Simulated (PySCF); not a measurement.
**HCN (SMILES C#N) at revPBE/cc-pVTZ**

What is the vertical singlet–triplet gap of HCN at revPBE/cc-pVTZ? Input form: a Python script.

The calculation is run with PySCF 2.14.0.

3 further runs of the same task are left out: 3 set aside as unsound or not needed.

**Experimental background.**

From NIST CCCBDB, for the gas: dipole moment 2.98 D.

The results are compared with them further down.

## Step 1: Starting point

The species is HCN (3 atoms), meant as a singlet with charge 0. SMILES: `C#N`. The shape is that of a PBE0-D4/def2-TZVP optimisation.

Bond lengths: C1–N2 1.146 Å, C1–H3 1.069 Å. Angles: N2–C1–H3 180.0°.

## Step 2: A single-point energy at revPBE/cc-pVTZ

File input.xyz:

```xyz
3

C     -0.005600    -0.024400    -0.005600
N      0.252000     1.061000     0.255200
H     -0.246400    -1.036600    -0.249500
```

File input.py:

```python
from pyscf import gto, dft

mol = gto.M(
    atom='input.xyz',
    basis='cc-pvtz',
    verbose=3,
    spin=0,
    max_memory=1860,
)

ks = dft.RKS(mol, xc='revpbe')
ks.grids.level = 5
ks.conv_tol = 1e-10
ks.kernel()
if not ks.converged:
    ks = ks.newton().run(ks.mo_coeff, ks.mo_occ)

e_final = ks.e_tot
print(f'total energy: {e_final:.8f} hartree')
```

The run is started by

```sh
OMP_NUM_THREADS=1 python input.py
```

Log:

```text
converged SCF energy = -93.4352188365876
total energy: -93.43521884 hartree
```

Run time: 5.1 s. Hardware: 1 thread of Arm Neoverse V1, shared host; peak memory 0.34 GiB.

## Step 3: The triplet, same level

File geometry.xyz:

```xyz
3

C     -0.005600    -0.024400    -0.005600
N      0.252000     1.061000     0.255200
H     -0.246400    -1.036600    -0.249500
```

File input.py:

```python
from pyscf import gto, dft

molecule = gto.M(
    atom='geometry.xyz',
    spin=2,
    verbose=4,
    basis='cc-pvtz',
    max_memory=1860,
)

ks = dft.UKS(molecule, xc='revpbe')
ks.grids.level = 5
ks.conv_tol = 1e-10
ks.kernel()
if not ks.converged:
    ks = ks.newton().run(ks.mo_coeff, ks.mo_occ)

e_tot = ks.e_tot
print('E(%s) = %.9f' % ('REVPBE', e_tot))
```

The run is started by

```sh
OMP_NUM_THREADS=1 python input.py
```

Log:

```text
PySCF version 2.14.0

[INPUT] num. atoms = 3
[INPUT] num. electrons = 14
[INPUT] charge = 0
[INPUT] spin (= nelec alpha-beta = 2S) = 2
[INPUT] symmetry False subgroup None
[INPUT] Mole.unit = angstrom
[INPUT] Symbol           X                Y                Z      unit          X                Y                Z       unit  Magmom
[INPUT]  1 C     -0.005600000000  -0.024400000000  -0.005600000000 AA   -0.010582466298  -0.046109317439  -0.010582466298 Bohr   0.0
[INPUT]  2 N      0.252000000000   1.061000000000   0.255200000000 AA    0.476210983390   2.004999418164   0.482258106989 Bohr   0.0
[INPUT]  3 H     -0.246400000000  -1.036600000000  -0.249500000000 AA   -0.465628517093  -1.958890100724  -0.471486668079 Bohr   0.0

nuclear repulsion = 24.0441685854016
number of shells = 24
number of NR pGTOs = 100
number of NR cGTOs = 74
basis = cc-pvtz
ecp = {}

******** <class 'pyscf.dft.uks.UKS'> ********
method = UKS
initial guess = minao
damping factor = 0
level_shift factor = 0
DIIS = <class 'pyscf.scf.diis.CDIIS'>
diis_start_cycle = 1
diis_space = 8
diis_damp = 0
SCF conv_tol = 1e-10
SCF conv_tol_grad = None
SCF max_cycles = 50
direct_scf = True
direct_scf_tol = 1e-13
number electrons alpha = 8  beta = 6
XC library pyscf.dft.libxc version 7.0.0
    S. Lehtola, C. Steigemann, M. J.T. Oliveira, and M. A.L. Marques.,  SoftwareX 7, 1–5 (2018)
XC functionals = revpbe
    Y. Zhang and W. Yang.,  Phys. Rev. Lett. 80, 890 (1998)
    J. P. Perdew, K. Burke, and M. Ernzerhof.,  Phys. Rev. Lett. 77, 3865 (1996)
    J. P. Perdew, K. Burke, and M. Ernzerhof.,  Phys. Rev. Lett. 78, 1396 (1997)
radial grids:
    Treutler-Ahlrichs [JCP 102, 346 (1995); DOI:10.1063/1.469408] (M4) radial grids

becke partition: Becke, JCP 88, 2547 (1988); DOI:10.1063/1.454033
pruning grids: <function nwchem_prune>
grids dens level: 5
symmetrized grids: False
atomic radii adjust function: <function treutler_atomic_radii_adjust>
small_rho_cutoff = 0
Set gradient conv threshold to 1e-05
tot grids = 108632
init E= -93.5415282380127

[... the frontier-level lines of each cycle are left out ...]



cycle= 1 E= -93.170805638536  delta_E= 0.371  |g|= 0.163  |ddm|=  1.2


cycle= 2 E= -93.1605863680317  delta_E= 0.0102  |g|= 0.222  |ddm|= 0.32


cycle= 3 E= -93.18287010627  delta_E= -0.0223  |g|= 0.0662  |ddm|= 0.215


cycle= 4 E= -93.1845914850751  delta_E= -0.00172  |g|= 0.0221  |ddm|= 0.0501


cycle= 5 E= -93.1848323791395  delta_E= -0.000241  |g|= 0.00335  |ddm|= 0.0211


cycle= 6 E= -93.1848384758226  delta_E= -6.1e-06  |g|= 0.000377  |ddm|= 0.00373


cycle= 7 E= -93.1848385778695  delta_E= -1.02e-07  |g|= 9.52e-05  |ddm|= 0.000756


cycle= 8 E= -93.1848385876444  delta_E= -9.77e-09  |g|= 2.74e-05  |ddm|= 0.000212


cycle= 9 E= -93.1848385883908  delta_E= -7.46e-10  |g|= 6.8e-06  |ddm|= 6.64e-05


cycle= 10 E= -93.1848385884599  delta_E= -6.91e-11  |g|= 2.36e-06  |ddm|= 1.56e-05


Extra cycle  E= -93.1848385884659  delta_E= -6.01e-12  |g|= 2.08e-06  |ddm|= 6e-06
converged SCF energy = -93.1848385884659  <S^2> = 2.0060237  2S+1 = 3.0040131
E(REVPBE) = -93.184838588
```

Wall time 9 s (1 thread of Arm Neoverse V1, shared host); peak memory 0.35 GiB.

## Step 4: Summary of results

Level: revPBE/cc-pVTZ.

| quantity | value |
| --- | --- |
| singlet: total energy | -93.43522 Eh |
| singlet: dipole moment | 2.86 D |
| singlet: HOMO energy | -8.92 eV |
| singlet: LUMO energy | -0.67 eV |
| singlet: HOMO–LUMO gap | 8.25 eV |
| triplet: total energy | -93.18484 Eh |
| triplet: dipole moment | 2.16 D |
| triplet: HOMO energy (highest over α and β) | -2.36 eV |
| triplet: ⟨S²⟩ | 2.006 |
| vertical energy of the triplet above the singlet | 6.813 eV |

What this shows: At this shape the triplet lies 6.81 eV (657 kJ/mol) above the singlet. At revPBE/cc-pVTZ: The measured dipole moment is 2.98 D (NIST CCCBDB); the computed value is 0.12 D (4 %) too low. Mulliken charges (triplet) run from -0.15 on C1 to +0.14 on H3.
